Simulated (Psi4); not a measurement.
# wB97X/cc-pVTZ run of SiS (SMILES [Si-]#[S+])

Aim: the vertical ionisation energy of SiS at wB97X/cc-pVTZ, from 2 runs. 

The results are computed with Psi4 1.11.

**The experiment to reproduce.**

NIST CCCBDB quotes, for the gas: dipole moment 1.73 D.

How close the calculation comes is told below.

## (1) The structure to begin with

The species is SiS (2 atoms), meant as a singlet with charge 0. SMILES: `[Si-]#[S+]`. Geometry: the measured bond length.

Bond lengths: Si1–S2 1.929 Å.

## (2) Energy and gradient at wB97X/cc-pVTZ

File ssi.inp:

```
memory 1600 mb

molecule {
  0 1
  Si     0.00000000     0.00000000     0.00000000
  S      0.00000000     0.00000000     3.64588830
  units au
  symmetry c1
}

set {
  basis                cc-pVTZ
  puream               true
  e_convergence        1e-09
  d_convergence        1e-08
  scf_type             pk
  dft_radial_points    99
  dft_spherical_points 590
}

e, wfn = gradient('wb97x', return_wfn=True)
oeprop(wfn, 'WIBERG_LOWDIN_INDICES', 'MAYER_INDICES', 'DIPOLE', title='WB97X')
```

On the command line:

```
$ psi4 -n 1 ssi.inp ssi.out
```

ssi.out:

```text
[...]
  Running in c1 symmetry.
[...]
  Nuclear repulsion =   61.439073709416711
[...]
  Multiplicity = 1
[...]
  Nalpha       = 15
  Nbeta        = 15
[...]
    Number of basis functions: 68
[...]
   @RKS iter   1:  -687.65570803731248   -5.08743e-01   4.98266e-03 DIIS/ADIIS
[...]
   @RKS iter  10:  -687.70413675059228   -4.85443e-11   8.92947e-09 DIIS
[...]
    Orbital Energies [Eh]
    ---------------------
    Doubly Occupied:
       1A    -88.856485     2A    -66.190922     3A     -8.023685
       4A     -5.982427     5A     -5.982427     6A     -5.981800
       7A     -5.430794     8A     -3.788713     9A     -3.788713
      10A     -3.781070    11A     -0.837754    12A     -0.545225
      13A     -0.386092    14A     -0.386092    15A     -0.379431
[...]
  @RKS Final Energy:  -687.70413675059228
   => Energetics <=
    Nuclear Repulsion Energy =             61.4390737094167108
    One-Electron Energy =               -1073.5157440113121083
    Two-Electron Energy =                 359.7253851499204984
    DFT Exchange-Correlation Energy =     -35.3528515986172494
    Empirical Dispersion Energy =           0.0000000000000000
    VV10 Nonlocal Energy =                  0.0000000000000000
    Total Energy =                       -687.7041367505921698
[...]
  -Total Gradient:
     Atom            X                  Y                   Z
    ------   -----------------  -----------------  -----------------
       1        0.000000000000     0.000000000000    -0.005799035936
       2        0.000000000000     0.000000000000     0.005481499944
[...]
 Multipole Moments:
 ------------------------------------------------------------------------------------
     Multipole            Electronic (a.u.)      Nuclear  (a.u.)        Total (a.u.)
 ------------------------------------------------------------------------------------
 L = 1.  Multiply by 2.5417464519 to convert [e a0] to [Debye]
 Dipole X            :         -0.0000000            0.0000000           -0.0000000
 Dipole Y            :          0.0000000            0.0000000            0.0000000
 Dipole Z            :         -0.7673433            0.0013275           -0.7660158
 Magnitude           :                                                    0.7660158
[...]
```

It took 56 s on 1 thread of Intel Xeon Platinum 8259CL at 2.50GHz (Skylake/Cascade Lake), shared host; peak memory 0.67 GiB.

## (3) The doublet cation: a single-point energy at U-wB97X/cc-pVTZ

File calc.py:

```python
import psi4

psi4.set_memory('1600 MB')
psi4.set_num_threads(1)
psi4.core.set_output_file('psi4.out', False)

m = psi4.geometry("""
1 2
Si
S 1 1.929321
symmetry c1
""")

psi4.set_options({
    'reference': 'uks',
    'puream': True,
    'e_convergence': 1e-09,
    'd_convergence': 1e-08,
    'scf_type': 'pk',
    'dft_radial_points': 99,
    'dft_spherical_points': 590,
    'maxiter': 100,
})

result, w = psi4.energy("wb97x/cc-pVTZ", return_wfn=True)
psi4.oeprop(w, "DIPOLE", "LOWDIN_CHARGES", "QUADRUPOLE", title="WB97X")
print(f'wb97x/cc-pVTZ energy: {result:.10f} Eh')
for k, v in sorted(psi4.core.scalar_variables().items()):
    print(f'{k:45s} {v:18.10f}')
```

On the command line:

```
$ python calc.py
```

psi4.out:

```text
[...]
  Running in c1 symmetry.
[...]
  Nuclear repulsion =   61.439073741528745
[...]
  Multiplicity = 2
[...]
  Nalpha       = 15
  Nbeta        = 14
[...]
    Number of basis functions: 68
[...]
   @UKS iter   1:  -687.22907265283118   -8.21081e-02   5.03568e-03 ADIIS/DIIS
[...]
   @UKS iter  15:  -687.31764303549949   -2.61480e-12   4.08439e-09 DIIS
[...]
   @S^2 Observed:                7.610540295E-01
[...]
    Orbital Energies [Eh]
    ---------------------
    Alpha Occupied:
       1A    -89.158650     2A    -66.516156     3A     -8.320258
       4A     -6.287029     5A     -6.276472     6A     -6.276472
       7A     -5.749789     8A     -4.106003     9A     -4.106003
      10A     -4.105582    11A     -1.126153    12A     -0.837631
      13A     -0.682644    14A     -0.648799    15A     -0.648799
    Alpha Virtual:
      16A     -0.264581    17A     -0.264581    18A     -0.115951
      19A     -0.002804    20A      0.039541    21A      0.039541
      22A      0.044380    23A      0.044380    24A      0.073093
      25A      0.105370    26A      0.119116    27A      0.119116
[...]
  @UKS Final Energy:  -687.31764303549949
   => Energetics <=
    Nuclear Repulsion Energy =             61.4390737415287447
    One-Electron Energy =               -1064.6265622896858076
    Two-Electron Energy =                 351.0827764021447592
    DFT Exchange-Correlation Energy =     -35.2129308894871969
    Empirical Dispersion Energy =           0.0000000000000000
    VV10 Nonlocal Energy =                  0.0000000000000000
    Total Energy =                       -687.3176430354994864
[...]
 Multipole Moments:
 ------------------------------------------------------------------------------------
     Multipole            Electronic (a.u.)      Nuclear  (a.u.)        Total (a.u.)
 ------------------------------------------------------------------------------------
 L = 1.  Multiply by 2.5417464519 to convert [e a0] to [Debye]
 Dipole X            :          0.0000000            0.0000000            0.0000000
 Dipole Y            :         -0.0000000            0.0000000           -0.0000000
 Dipole Z            :         -1.4902825            0.0013275           -1.4889550
 Magnitude           :                                                    1.4889550
 L = 2.  Multiply by 1.3450342976 to convert [e a0^2] to [Debye ang]
 Quadrupole XX       :        -15.8487080            0.0000000          -15.8487080
 Quadrupole XY       :         -0.0000000            0.0000000           -0.0000000
[...]
```

The script printed:

```text
wb97x/cc-pVTZ energy: -687.3176430355 Eh
CURRENT ENERGY                                   -687.3176430355
CURRENT REFERENCE ENERGY                         -687.3176430355
DD SOLVATION ENERGY                                 0.0000000000
DFT FUNCTIONAL TOTAL ENERGY                      -687.3176430355
DFT TOTAL ENERGY                                 -687.3176430355
DFT VV10 ENERGY                                     0.0000000000
DFT XC ENERGY                                     -35.2129308895
GRID ELECTRONS ALPHA                               15.0000000785
GRID ELECTRONS BETA                                14.0000000812
GRID ELECTRONS TOTAL                               29.0000001598
NUCLEAR REPULSION ENERGY                           61.4390737415
ONE-ELECTRON ENERGY                             -1064.6265622897
PCM POLARIZATION ENERGY                             0.0000000000
PE ENERGY                                           0.0000000000
SCF ITERATION ENERGY                             -687.3176430355
SCF ITERATIONS                                     15.0000000000
SCF TOTAL ENERGY                                 -687.3176430355
TWO-ELECTRON ENERGY                               351.0827764021
XC GRID RADIAL POINTS                              99.0000000000
XC GRID SPHERICAL POINTS                          590.0000000000
XC GRID TOTAL POINTS                           108217.0000000000
```

Wall time 34 s (1 thread of Intel Xeon Platinum 8259CL at 2.50GHz (Skylake/Cascade Lake), shared host); peak memory 0.67 GiB.

## (4) Outcome

Level: wB97X/cc-pVTZ.

| quantity | value |
| --- | --- |
| singlet SiS: total energy | -687.70414 Eh |
| singlet SiS: dipole moment | 1.95 D |
| singlet SiS: HOMO energy | -10.32 eV |
| singlet SiS: LUMO energy | -0.29 eV |
| singlet SiS: HOMO–LUMO gap | 10.04 eV |
| singlet SiS: largest force on an atom | 0.298 eV/Å |
| doublet cation: total energy | -687.31764 Eh |
| doublet cation: HOMO energy (highest over α and β) | -17.47 eV |
| doublet cation: LUMO energy (lowest over α and β) | -10.82 eV |
| doublet cation: ⟨S²⟩ | 0.761 |
| vertical ionisation energy (to the doublet cation) | 10.517 eV |

What this shows: The vertical ionisation energy comes to 10.52 eV (243 kcal/mol). The largest force (singlet SiS) is 0.30 eV/Å: the shape isn't a stationary point for this species at this level. The negative HOMO energy of the first species, 10.32 eV, lies 0.19 eV below that difference. At wB97X/cc-pVTZ: Experiment gives 1.73 D for the dipole moment (NIST CCCBDB), so the computed value is 0.22 D (13 %) too high.
